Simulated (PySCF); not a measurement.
C₃H₈, charge -1, doublet, at the geometry of the source list (a state made from the parent by changing its charge; the spin is typed, not shown lowest) (in this run its highest filled SCF level lies above zero, so its values depend strongly on the basis, on diffuse functions most of all); CAMB3LYP/def2-SV(P) in PySCF.

Input for PySCF:
```python
from pyscf import gto, scf, dft

mol = gto.M(
    atom='''
C     1.128400    0.516300   -0.318600
C     0.131900   -0.606000   -0.059600
C    -1.227000   -0.063700    0.363100
H     2.092700    0.113400   -0.619200
H     0.768500    1.170700   -1.109600
H     1.271200    1.113900    0.579100
H     0.520000   -1.262000    0.723100
H     0.017200   -1.205200   -0.965900
H    -1.926600   -0.876300    0.544100
H    -1.136900    0.521000    1.276100
H    -1.639600    0.577700   -0.412600
''',
    basis='def2-sv(p)',
    charge=-1,
    spin=1,
    verbose=4,
)

mf = dft.UKS(mol)
mf.xc = 'camb3lyp'
mf.kernel()
mf.analyze()
```

Output, abridged:

```
PySCF version 2.14.0

[INPUT] verbose = 4
[INPUT] num. atoms = 11
[INPUT] num. electrons = 27
[INPUT] charge = -1
[INPUT] spin (= nelec alpha-beta = 2S) = 1
[INPUT] symmetry False subgroup None
[INPUT] Mole.unit = angstrom
[INPUT] Symbol           X                Y                Z      unit          X                Y                Z       unit  Magmom
[INPUT]  1 C      1.128400000000   0.516300000000  -0.318600000000 AA    2.132366958959   0.975665598113  -0.602066743286 Bohr   0.0
[INPUT]  2 C      0.131900000000  -0.606000000000  -0.059600000000 AA    0.249254875830  -1.145174031486  -0.112627677024 Bohr   0.0
[INPUT]  3 C     -1.227000000000  -0.063700000000   0.363100000000 AA   -2.318693954841  -0.120375554135   0.686159555830 Bohr   0.0
[INPUT]  4 H      2.092700000000   0.113400000000  -0.619200000000 AA    3.954629860877   0.214294942526  -1.170118416331 Bohr   0.0
[INPUT]  5 H      0.768500000000   1.170700000000  -1.109600000000 AA    1.452254526728   2.212302374028  -2.096840107817 Bohr   0.0
[INPUT]  6 H      1.271200000000   1.113900000000   0.579100000000 AA    2.402219849547   2.104965930153   1.094340398736 Bohr   0.0
[INPUT]  7 H      0.520000000000  -1.262000000000   0.723100000000 AA    0.982657584774  -2.384834369201   1.366460960673 Bohr   0.0
[INPUT]  8 H      0.017200000000  -1.205200000000  -0.965900000000 AA    0.032503289343  -2.277497925326  -1.825286463717 Bohr   0.0
[INPUT]  9 H     -1.926600000000  -0.876300000000   0.544100000000 AA   -3.640746351587  -1.655967002956   1.028199984376 Bohr   0.0
[INPUT] 10 H     -1.136900000000   0.521000000000   1.276100000000 AA   -2.148429631018   0.984547310898   2.411479507557 Bohr   0.0
[INPUT] 11 H     -1.639600000000   0.577700000000  -0.412600000000 AA   -3.098394953837   1.091694782161  -0.779700998996 Bohr   0.0

nuclear repulsion = 82.9765381213175
number of shells = 34
number of NR pGTOs = 104
number of NR cGTOs = 58
basis = def2-sv(p)
ecp = {}

******** <class 'pyscf.dft.uks.UKS'> ********
method = UKS
initial guess = minao
damping factor = 0
level_shift factor = 0
DIIS = <class 'pyscf.scf.diis.CDIIS'>
diis_start_cycle = 1
diis_space = 8
diis_damp = 0
SCF conv_tol = 1e-09
SCF conv_tol_grad = None
SCF max_cycles = 50
direct_scf = True
direct_scf_tol = 1e-13
number electrons alpha = 14  beta = 13
XC library pyscf.dft.libxc version 7.1.2
    S. Lehtola, C. Steigemann, M. J. T. Oliveira, and M. A. L. Marques,  SoftwareX 7, 1–5 (2018)
XC functionals = camb3lyp
    T. Yanai, D. P. Tew, and N. C. Handy,  Chem. Phys. Lett. 393, 51 (2004)
radial grids:
    Treutler-Ahlrichs [JCP 102, 346 (1995); DOI:10.1063/1.469408] (M4) radial grids

becke partition: Becke, JCP 88, 2547 (1988); DOI:10.1063/1.454033
pruning grids: <function nwchem_prune>
grids dens level: 3
symmetrized grids: False
atomic radii adjust function: <function treutler_atomic_radii_adjust>
small_rho_cutoff = 0
Set gradient conv threshold to 3.16228e-05
tot grids = 120824
init E= -119.045604751853

cycle= 1 E= -118.778973425762  delta_E= 0.267  |g|= 0.255  |ddm|= 8.26
cycle= 2 E= -118.790574225837  delta_E= -0.0116  |g|= 0.24  |ddm|= 2.91
cycle= 3 E= -118.821020118672  delta_E= -0.0304  |g|= 0.0103  |ddm|= 0.704
cycle= 4 E= -118.821096955166  delta_E= -7.68e-05  |g|= 0.00534  |ddm|= 0.218
cycle= 5 E= -118.821112894287  delta_E= -1.59e-05  |g|= 0.00154  |ddm|= 0.0784
cycle= 6 E= -118.821115651283  delta_E= -2.76e-06  |g|= 0.000519  |ddm|= 0.0573
cycle= 7 E= -118.821116681389  delta_E= -1.03e-06  |g|= 0.000232  |ddm|= 0.047
cycle= 8 E= -118.821117208784  delta_E= -5.27e-07  |g|= 0.00014  |ddm|= 0.044
cycle= 9 E= -118.821117333403  delta_E= -1.25e-07  |g|= 4.4e-05  |ddm|= 0.021
cycle= 10 E= -118.821117347847  delta_E= -1.44e-08  |g|= 1.18e-05  |ddm|= 0.0056
cycle= 11 E= -118.821117348665  delta_E= -8.17e-10  |g|= 2.9e-06  |ddm|= 0.00121
Extra cycle  E= -118.821117348691  delta_E= -2.65e-11  |g|= 1.76e-06  |ddm|= 0.000118
converged SCF energy = -118.821117348691  <S^2> = 0.75076182  2S+1 = 2.0007617
**** SCF Summaries ****
Total Energy =                        -118.821117348691246
Nuclear Repulsion Energy =              82.976538121317475
One-electron Energy =                 -327.369643931731048
Two-electron Energy =                  125.571988461722327
Two-electron Coulomb Energy =          144.919267768081994
DFT Exchange-Correlation Energy =      -19.347279306359660
**** MO energy ****
                             alpha | beta                alpha | beta
MO #1   energy= -10.0403309824469  | -10.0384058945147  occ= 1 | 1
MO #2   energy= -10.0329720975829  | -10.0306302052097  occ= 1 | 1
MO #3   energy= -10.0329545707127  | -10.0306103803679  occ= 1 | 1
MO #4   energy= -0.659202976048473 | -0.656049304873846 occ= 1 | 1
MO #5   energy= -0.55713639453358  | -0.551908793098085 occ= 1 | 1
MO #6   energy= -0.457343273175647 | -0.449739466506392 occ= 1 | 1
MO #7   energy= -0.333193154646478 | -0.330016245760546 occ= 1 | 1
MO #8   energy= -0.312225401926059 | -0.30838168905629  occ= 1 | 1
MO #9   energy= -0.270502278196429 | -0.266193315044787 occ= 1 | 1
MO #10  energy= -0.250442105642833 | -0.24863123406179  occ= 1 | 1
MO #11  energy= -0.205357827260782 | -0.200487453831629 occ= 1 | 1
MO #12  energy= -0.203944558166353 | -0.200289546455585 occ= 1 | 1
MO #13  energy= -0.194776415001999 | -0.192321250017151 occ= 1 | 1
MO #14  energy= 0.161483509839264  | 0.277593115239873  occ= 1 | 0
MO #15  energy= 0.300232612321515  | 0.320021139286774  occ= 0 | 0
MO #16  energy= 0.311305094702387  | 0.327223928300545  occ= 0 | 0
MO #17  energy= 0.316770491057274  | 0.33106252592708   occ= 0 | 0
MO #18  energy= 0.348301226885805  | 0.357041748336367  occ= 0 | 0
MO #19  energy= 0.374045385584009  | 0.380413810624512  occ= 0 | 0
MO #20  energy= 0.376750907238792  | 0.382622757116727  occ= 0 | 0
MO #21  energy= 0.392694143916132  | 0.396265986062219  occ= 0 | 0
MO #22  energy= 0.457160261287769  | 0.460209357474047  occ= 0 | 0

To work with the spin densities directly, `use mulliken_meta_spin()` only printing them here.

 ** Mulliken spin pop alpha/beta on meta-lowdin orthogonal AOs **
 ** Mulliken Spin Density (per AO)  **
spin_pop of  0 C 1s        0.00000
spin_pop of  0 C 2s        0.06320
spin_pop of  0 C 3s        0.00522
spin_pop of  0 C 2px       0.00850
spin_pop of  0 C 2py       0.02065
spin_pop of  0 C 2pz      -0.00205
spin_pop of  0 C 3px       0.00112
spin_pop of  0 C 3py       0.00322
spin_pop of  0 C 3pz       0.00006
spin_pop of  0 C 3dxy      0.00001
spin_pop of  0 C 3dyz      0.00001
spin_pop of  0 C 3dz^2    -0.00005
spin_pop of  0 C 3dxz     -0.00001
spin_pop of  0 C 3dx2-y2    0.00009
spin_pop of  1 C 1s       -0.00000
spin_pop of  1 C 2s        0.04303
spin_pop of  1 C 3s        0.00398
spin_pop of  1 C 2px       0.00243
spin_pop of  1 C 2py       0.03507
spin_pop of  1 C 2pz      -0.00282
spin_pop of  1 C 3px       0.00011
spin_pop of  1 C 3py       0.00189
spin_pop of  1 C 3pz      -0.00005
spin_pop of  1 C 3dxy      0.00000
spin_pop of  1 C 3dyz     -0.00000
spin_pop of  1 C 3dz^2     0.00000
spin_pop of  1 C 3dxz      0.00004
spin_pop of  1 C 3dx2-y2    0.00014
spin_pop of  2 C 1s        0.00000
spin_pop of  2 C 2s        0.06320
spin_pop of  2 C 3s        0.00522
spin_pop of  2 C 2px       0.02429
spin_pop of  2 C 2py       0.00279
spin_pop of  2 C 2pz       0.00002
spin_pop of  2 C 3px       0.00285
spin_pop of  2 C 3py       0.00126
spin_pop of  2 C 3pz       0.00029
spin_pop of  2 C 3dxy     -0.00005
spin_pop of  2 C 3dyz     -0.00001
spin_pop of  2 C 3dz^2    -0.00004
spin_pop of  2 C 3dxz      0.00000
spin_pop of  2 C 3dx2-y2    0.00015
spin_pop of  3 H 1s        0.04763
spin_pop of  3 H 2s        0.04798
spin_pop of  4 H 1s        0.02850
spin_pop of  4 H 2s        0.05396
spin_pop of  5 H 1s        0.02849
spin_pop of  5 H 2s        0.05394
spin_pop of  6 H 1s        0.03366
spin_pop of  6 H 2s        0.06396
spin_pop of  7 H 1s        0.03367
spin_pop of  7 H 2s        0.06397
spin_pop of  8 H 1s        0.04763
spin_pop of  8 H 2s        0.04798
spin_pop of  9 H 1s        0.02849
spin_pop of  9 H 2s        0.05395
spin_pop of  10 H 1s        0.02849
spin_pop of  10 H 2s        0.05395
 ** Mulliken Spin Density (per atom)  **
spin density of  0 C =      0.09997
spin density of  1 C =      0.08381
spin density of  2 C =      0.09997
spin density of  3 H =      0.09562
spin density of  4 H =      0.08245
spin density of  5 H =      0.08243
spin density of  6 H =      0.09762
spin density of  7 H =      0.09764
spin density of  8 H =      0.09561
spin density of  9 H =      0.08244
spin density of  10 H =      0.08244
 ** Mulliken pop alpha/beta on meta-lowdin orthogonal AOs **
 ** Mulliken pop       alpha | beta **
In total            14.00000 | 13.00000
 ** Mulliken atomic charges   ( Nelec_alpha | Nelec_beta ) **
charge of  0C =     -0.31678  (     3.20838      3.10840 )
charge of  1C =     -0.16960  (     3.12671      3.04290 )
charge of  2C =     -0.31676  (     3.20837      3.10840 )
charge of  3H =     -0.02989  (     0.56276      0.46714 )
charge of  4H =     -0.01565  (     0.54905      0.46660 )
charge of  5H =     -0.01562  (     0.54903      0.46659 )
charge of  6H =     -0.03726  (     0.56744      0.46982 )
charge of  7H =     -0.03728  (     0.56746      0.46982 )
charge of  8H =     -0.02988  (     0.56275      0.46714 )
charge of  9H =     -0.01565  (     0.54904      0.46661 )
charge of  10H =     -0.01562  (     0.54903      0.46659 )

WARN: System has nonzero charge -1; the dipole moment is origin-dependent.
Location of origin: [0. 0. 0.]

Dipole moment(X, Y, Z, Debye): -0.04559,  0.20905,  0.02086
```
